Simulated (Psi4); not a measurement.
# C2H7N (dimethylamine): PBE/cc-pVDZ, part 2 of 2

Psi4 1.11. Earlier steps stand in the parts before.

## (3) The triplet: energy and gradient at UPBE/cc-pVDZ

input.in reads:

```
memory 1600 mb

molecule {
  0 3
  C     -0.856700     0.407300    -0.748800
  N     -0.459900    -0.174400     0.512500
  C      0.945800    -0.503900     0.558500
  H     -1.910600     0.690500    -0.714000
  H     -0.740700    -0.334800    -1.544500
  H     -0.268400     1.295100    -1.038900
  H     -0.689100     0.456900     1.268600
  H      1.158300    -1.294800    -0.167100
  H      1.207400    -0.885700     1.547500
  H      1.613700     0.343700     0.326200
  symmetry c1
}

set basis cc-pVDZ
set reference uks
set puream true
set e_convergence 1e-09
set d_convergence 1e-08
set scf_type pk
set dft_radial_points 99
set dft_spherical_points 590
set maxiter 100

energy_value, wavefunction = gradient('pbe', return_wfn=True)
oeprop(wavefunction, 'LOWDIN_CHARGES', 'MAYER_INDICES', 'DIPOLE', title='PBE')
print_variables()
```

The run is started by

```console
$ psi4 -n 1 input.in input.out
```

input.out:

```text
Psi4 1.11 release

gradient() will perform analytic gradient computation.

   => Loading Basis Set <=

    Name: CC-PVDZ
    Role: ORBITAL
    Keyword: BASIS

         ---------------------------------------------------------
                                   SCF
                              UKS Reference
                        1 Threads,   1525 MiB Core
         ---------------------------------------------------------

  ==> Geometry <==

    Molecular point group: c1
    Full point group: C1

    Geometry (in Angstrom), charge = 0, multiplicity = 3:

       Center              X                  Y                   Z               Mass
    ------------   -----------------  -----------------  -----------------  -----------------
         C           -0.745791160295     0.481167624887    -0.850186423896    12.000000000000
         N           -0.348991160295    -0.100532375113     0.411113576104    14.003074004430
         C            1.056708839705    -0.430032375113     0.457113576104    12.000000000000
[... 6 lines of this table left out ...]
         H            1.724608839705     0.417567624887     0.224813576104     1.007825032230

  Running in c1 symmetry.

  Rotational constants: A =      1.16450  B =      0.31482  C =      0.27781 [cm^-1]
  Rotational constants: A =  34910.81700  B =   9438.05503  C =   8328.43604 [MHz]
  Nuclear repulsion =   84.520059176913307

  Charge       = 0
  Multiplicity = 3
  Electrons    = 26
  Nalpha       = 14
  Nbeta        = 12

  ==> Algorithm <==

  SCF Algorithm Type is PK.
  DIIS enabled.
  MOM disabled.
  Fractional occupation disabled.
  Guess Type is SAD.
  Energy threshold   = 1.00e-09
  Density threshold  = 1.00e-08
  Integral threshold = 1.00e-12

  ==> Primary Basis <==

  Basis Set: CC-PVDZ
    Blend: CC-PVDZ
    Number of shells: 39
    Number of basis functions: 77
    Number of Cartesian functions: 80
    Spherical Harmonics?: true
    Max angular momentum: 2

  ==> DFT Potential <==

   => LibXC <=

    Version 7.1.2

   => Composite Functional: PBE <=

    PBE GGA Exchange-Correlation Functional

    Deriv               =              1
    GGA                 =           TRUE
    Meta                =          FALSE

    Exchange Hybrid     =          FALSE
    MP2 Hybrid          =          FALSE

   => Exchange Functionals <=

    1.0000     XC_GGA_X_PBE

   => Correlation Functionals <=

    1.0000     XC_GGA_C_PBE

   => LibXC Density Thresholds  <==

    XC_GGA_C_PBE:  1.00E-12
    XC_GGA_X_PBE:  1.00E-15

   => Molecular Quadrature <=

    Radial Scheme          =       TREUTLER
    Pruning Scheme         =           NONE
    Nuclear Scheme         =       TREUTLER

    Blocking Scheme        =         OCTREE
    BS radius alpha        =              1
    Pruning alpha          =              1
    Radial Points          =             99
    Spherical Points       =            590
    Total Points           =         550867
    Total Blocks           =           3909
    Max Points             =            256
    Max Functions          =             77
    Weights Tolerance      =       1.00E-15

  ==> Integral Setup <==

  Using in-core PK algorithm.
   Calculation information:
      Number of atoms:                  10
      Number of AO shells:              39
      Number of primitives:            101
      Number of atomic orbitals:        80
      Number of basis functions:        77

      Integral cutoff                 1.00e-12
      Number of threads:                 1

  Performing in-core PK
  Using 9021012 doubles for integral storage.
  We computed 304348 shell quartets total.
  Whereas there are 304590 unique shell quartets.

  ==> DiskJK: Disk-Based J/K Matrices <==

    J tasked:                  Yes
    K tasked:                   No
    wK tasked:                  No
    Memory [MiB]:              268
    Schwarz Cutoff:          1E-12

  Cached 50.0% of DFT collocation blocks in 0.565 [GiB].

  Minimum eigenvalue in the overlap matrix is 1.0585957375E-02.
  Reciprocal condition number of the overlap matrix is 1.8760510725E-03.
    Using symmetric orthogonalization.

  ==> Pre-Iterations <==

  SCF Guess: Superposition of Atomic Densities via on-the-fly atomic UHF (no occupation information).

   -------------------------
    Irrep   Nso     Nmo
   -------------------------
     A         77      77
   -------------------------
    Total      77      77
   -------------------------

  ==> Iterations <==

                        Total Energy        Delta E     RMS |[F,P]|

   @UKS iter SAD:  -134.52116929105091   -1.34521e+02   0.00000e+00
   @UKS iter   1:  -134.31513484568384    2.06034e-01   1.12200e-02 ADIIS/DIIS
   @UKS iter   2:  -133.83805742807940    4.77077e-01   1.60899e-02 ADIIS/DIIS
   @UKS iter   3:  -134.75073410402496   -9.12677e-01   8.75393e-04 ADIIS/DIIS
   @UKS iter   4:  -134.75121133355438   -4.77230e-04   7.54758e-04 ADIIS/DIIS
   @UKS iter   5:  -134.75316027930731   -1.94895e-03   4.27789e-04 ADIIS/DIIS
   @UKS iter   6:  -134.75379978556580   -6.39506e-04   1.34723e-04 ADIIS/DIIS
   @UKS iter   7:  -134.75384317424158   -4.33887e-05   4.45276e-05 DIIS
   @UKS iter   8:  -134.75385307584827   -9.90161e-06   7.40154e-06 DIIS
   @UKS iter   9:  -134.75385328505359   -2.09205e-07   2.38383e-06 DIIS
   @UKS iter  10:  -134.75385330854820   -2.34946e-08   4.84217e-07 DIIS
   @UKS iter  11:  -134.75385330956973   -1.02153e-09   2.55479e-07 DIIS
   @UKS iter  12:  -134.75385330990838   -3.38645e-10   6.33005e-08 DIIS
   @UKS iter  13:  -134.75385330991688   -8.49809e-12   4.82186e-08 DIIS
   @UKS iter  14:  -134.75385330992574   -8.86757e-12   4.52832e-09 DIIS
  Energy and wave function converged.
[... 8 lines left out ...]
   @Spin Contamination Metric:   2.753624172E-03
   @S^2 Expected:                2.000000000E+00
   @S^2 Observed:                2.002753624E+00
   @S   Expected:                1.000000000E+00
   @S   Observed:                1.000000000E+00
[... 35 lines left out ...]
    Final Occupation by Irrep:
[... 6 lines left out ...]
  @UKS Final Energy:  -134.75385330992574
[... 3 lines left out ...]
    Nuclear Repulsion Energy =             84.5200591769133069
    One-Electron Energy =                -346.6673963113568675
    Two-Electron Energy =                 147.4814971941667068
    DFT Exchange-Correlation Energy =     -20.0880133696489160
    Empirical Dispersion Energy =           0.0000000000000000
    VV10 Nonlocal Energy =                  0.0000000000000000
    Total Energy =                       -134.7538533099257450
[... 23 lines left out ...]
 Dipole X            :         -0.8023321            1.0762554            0.2739233
 Dipole Y            :         -1.1564005            0.7389930           -0.4174075
 Dipole Z            :          0.2996967           -0.9685735           -0.6688768
[... 91 lines left out ...]
    Weights Tolerance      =       1.00E-15
[... 10 lines left out ...]
	total time  =          6 seconds =       0.10 minutes

Properties will be evaluated at   0.000000,   0.000000,   0.000000 [a0]

Properties computed using the PBE density matrix

 Multipole Moments:

 ------------------------------------------------------------------------------------
     Multipole            Electronic (a.u.)      Nuclear  (a.u.)        Total (a.u.)
 ------------------------------------------------------------------------------------

 L = 1.  Multiply by 2.5417464519 to convert [e a0] to [Debye]
 Dipole X            :         -0.8023321            1.0762554            0.2739233
 Dipole Y            :         -1.1564005            0.7389930           -0.4174075
 Dipole Z            :          0.2996967           -0.9685735           -0.6688768
 Magnitude           :                                                    0.8346611

 ------------------------------------------------------------------------------------
  Lowdin Charges: (a.u.)
   Center  Symbol    Alpha    Beta     Spin     Total
       1     C     3.09277  2.97433  0.11844 -0.06710
       2     N     3.73927  2.91257  0.82669  0.34816
       3     C     3.09278  2.97433  0.11845 -0.06712
[... 6 lines of this table left out ...]
      10     H     0.57065  0.42107  0.14958  0.00827

  Total alpha = 14.00000, Total beta = 12.00000, Total charge = -0.00000

  Mayer Bond Indices:

  Total Bond Index:
  Irrep: 1 Size: 10 x 10

                 1                   2                   3                   4                   5

    1     0.00000000000000     1.09177696866165     0.00467605743249     0.89241395067473     0.91954289920721
    2     1.09177696866165     0.00000000000000     1.09179498413669    -0.00076156049513     0.01095880648883
    3     0.00467605743249     1.09179498413669     0.00000000000000     0.01525455835694     0.00369706863758
[... 6 lines of this table left out ...]
   10    -0.00053974673587     0.04264697947258     0.82292889774457     0.02508430331281     0.01200576040115

                 6                   7                   8                   9                  10

    1     0.82295243213414    -0.02140434431640     0.00369581356172     0.01525969468553    -0.00053974673587
    2     0.04264509289639     0.60211164974964     0.01095673142962    -0.00076497006438     0.04264697947258
    3    -0.00054076352727    -0.02140903630403     0.91956699586482     0.89236307951101     0.82292889774457
[... 6 lines of this table left out ...]
   10     0.05551105563279     0.12832844952454     0.00619198171174     0.01916870019806     0.00000000000000

  Alpha Contribution:
  Irrep: 1 Size: 10 x 10

                 1                   2                   3                   4                   5

    1     0.00000000000000     0.50539692092766    -0.00816755923678     0.41556497403921     0.45393917372624
    2     0.50539692092766     0.00000000000000     0.50541010363118    -0.00882196855538    -0.00631826831644
    3    -0.00816755923678     0.50541010363118     0.00000000000000     0.01063412062249     0.00029302888275
[... 6 lines of this table left out ...]
   10    -0.00603417384460    -0.00751185173431     0.41072374072170     0.02403183884206     0.01046693446319

                 6                   7                   8                   9                  10

    1     0.41073997294690    -0.02642133812457     0.00029268690187     0.01063815254998    -0.00603417384460
    2    -0.00751010821357     0.14647588770304    -0.00631746145346    -0.00882712346990    -0.00751185173431
    3    -0.00603438268238    -0.02642618363013     0.45395500178072     0.41552088399013     0.41072374072170
[... 6 lines of this table left out ...]
   10     0.05140544890530     0.12728740969069     0.00466766174544     0.01969464137404     0.00000000000000

  Beta Contribution:
  Irrep: 1 Size: 10 x 10

                 1                   2                   3                   4                   5

    1     0.00000000000000     0.58638004773400     0.01284361666927     0.47684897663551     0.46560372548097
    2     0.58638004773400     0.00000000000000     0.58638488050551     0.00806040806024     0.01727707480527
    3     0.01284361666927     0.58638488050551     0.00000000000000     0.00462043773445     0.00340403975484
[... 6 lines of this table left out ...]
   10     0.00549442710872     0.05015883120689     0.41220515702287     0.00105246447075     0.00153882593796

                 6                   7                   8                   9                  10

    1     0.41221245918723     0.00501699380817     0.00340312665985     0.00462154213555     0.00549442710872
    2     0.05015520110996     0.45563576204660     0.01727419288308     0.00806215340552     0.05015883120689
    3     0.00549361915511     0.00501714732610     0.46561199408410     0.47684219552088     0.41220515702287
[... 6 lines of this table left out ...]
   10     0.00410560672749     0.00104103983385     0.00152431996629    -0.00052594117599     0.00000000000000

  Atomic Valences:

 #  #
 Irrep: 1
      1:    3.728373725305186
      2:    2.891364682275889
      3:    3.728331841852801
      4:    1.084543254070907
      5:    1.061212087138752
      6:    1.111323820232329
      7:    1.180340342718523
      8:    1.061208455394683
      9:    1.084555517711353
     10:    1.111326381262366

  Variable Map:
  ----------------------------------------------------------------------------
  "CURRENT ENERGY"              =>    -134.753853309926
  "CURRENT REFERENCE ENERGY"    =>    -134.753853309926
  "DD SOLVATION ENERGY"         =>       0.000000000000
  "DFT FUNCTIONAL TOTAL ENERGY" =>    -134.753853309926
  "DFT TOTAL ENERGY"            =>    -134.753853309926
  "DFT VV10 ENERGY"             =>       0.000000000000
  "DFT XC ENERGY"               =>     -20.088013369649
  "GRID ELECTRONS ALPHA"        =>      14.000002167842
  "GRID ELECTRONS BETA"         =>      12.000000780862
  "GRID ELECTRONS TOTAL"        =>      26.000002948703
  "NUCLEAR REPULSION ENERGY"    =>      84.520059176913
  "ONE-ELECTRON ENERGY"         =>    -346.667396311357
  "PCM POLARIZATION ENERGY"     =>       0.000000000000
  "PE ENERGY"                   =>       0.000000000000
  "SCF ITERATION ENERGY"        =>    -134.753853309926
  "SCF ITERATIONS"              =>      14.000000000000
  "SCF TOTAL ENERGY"            =>    -134.753853309926
  "TWO-ELECTRON ENERGY"         =>     147.481497194167
  "XC GRID RADIAL POINTS"       =>      99.000000000000
  "XC GRID SPHERICAL POINTS"    =>     590.000000000000
  "XC GRID TOTAL POINTS"        =>  550867.000000000000

  Array Variable Map:
  ----------------------------------------------------------------------------
  "CURRENT DIPOLE"              =>       0.273923254338 ... -0.668876806947 1 by 3
  "CURRENT GRADIENT"            =>       0.025790250058 ... 0.002759362461 10 by 3
  "DFT TOTAL GRADIENT"          =>       0.025790250058 ... 0.002759362461 10 by 3
  "PBE DIPOLE"                  =>       0.273923254338 ... -0.668876806947 1 by 3
  "SCF DIPOLE"                  =>       0.273923254338 ... -0.668876806947 1 by 3
  "SCF TOTAL ENERGIES"          =>    -134.521169291051 ... -134.753853309926 1 by 15
  "SCF TOTAL GRADIENT"          =>       0.025790250058 ... 0.002759362461 10 by 3

    Psi4 run time: 0:00:39.03
```

Run time: 40 s. Hardware: 1 thread of Intel Xeon Platinum 8488C (Sapphire Rapids), shared host; peak memory 0.92 GiB.

## (4) What came out

This closing draws on all 2 parts.

At PBE/cc-pVDZ:

| quantity | value |
| --- | --- |
| singlet: total energy | -134.97348 Eh |
| singlet: dipole moment | 0.79 D |
| singlet: HOMO energy | -4.60 eV |
| singlet: LUMO energy | 1.10 eV |
| singlet: HOMO–LUMO gap | 5.70 eV |
| triplet: total energy | -134.75385 Eh |
| triplet: dipole moment | 2.12 D |
| triplet: HOMO energy (highest over α and β) | -0.01 eV |
| triplet: ⟨S²⟩ | 2.003 |
| triplet: largest force on an atom | 4.900 eV/Å |
| vertical energy of the triplet above the singlet | 5.976 eV |

What this shows: At this shape the triplet lies 5.98 eV (138 kcal/mol) above the singlet. At PBE/cc-pVDZ: The measured dipole moment is 1.03 D (NIST CCCBDB); the computed value is 0.24 D (23 %) too low.
